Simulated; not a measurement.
Sr (fcc (Cu type)): measured values beside static-lattice DFT from the program (plane waves, PAW), each functional on its own relaxed cell.

Basis and source of the measured values:
- a, V: static lattice; 0 K; as given in Gábor I. Csonka, John P. Perdew, Adrienn Ruzsinszky et al., Physical Review B (2009), arXiv:0903.4037
- B₀: static lattice; 0 K; corrected for temperature and zero-point phonon effects; as given in H. Levämäki, M. P. J. Punkkinen, K. Kokko et al., Physical Review B (2014), arXiv:1402.3671
- C11: temperature not stated; as given in Michael J. Mehl, Dimitrios A. Papaconstantopoulos, Physical review. B, Condensed matter (1996), arXiv:mtrl-th/9602003

| quantity | measured | LDA | PBE | PBE+D3(BJ) | PBEsol | r²SCAN |
|---|---|---|---|---|---|---|
| a (Å) | 6.045 | 5.783 | 6.027 | 5.929 | 5.919 | 6.099 |
| V (Å³/atom) | 55.22 | 48.36 | 54.73 | 52.10 | 51.86 | 56.73 |
| B₀ (GPa) | 12.5 | – | 11.6 | – | 12.5 | – |
| C11 (GPa) | 15.0 | – | – | – | 15.8 | 15.1 |

Errors where the measurement is reduced to the static lattice: a: LDA -4.3 %, PBE -0.3 %, PBE+D3(BJ) -1.9 %, PBEsol -2.1 %, r²SCAN 0.9 %; V: LDA -12.4 %, PBE -0.9 %, PBE+D3(BJ) -5.6 %, PBEsol -6.1 %, r²SCAN 2.7 %; B₀: PBE -7.1 %, PBEsol 0.3 %.

Where the basis is not the static lattice, differences also hold thermal and zero-point effects, which the calculations leave out.

All cells were relaxed under the symmetry of their starts (and spin orders); stability against distortions was not tested throughout. Scalar-relativistic: spin–orbit coupling is off unless named, which matters more the heavier the elements.

Potentials: the earlier of the program's two PAW sets. The files were generated under PBE; for other functionals the program regenerates the frozen cores, and for LDA and PBEsol the local potential too.

The program is a plane-wave DFT code.
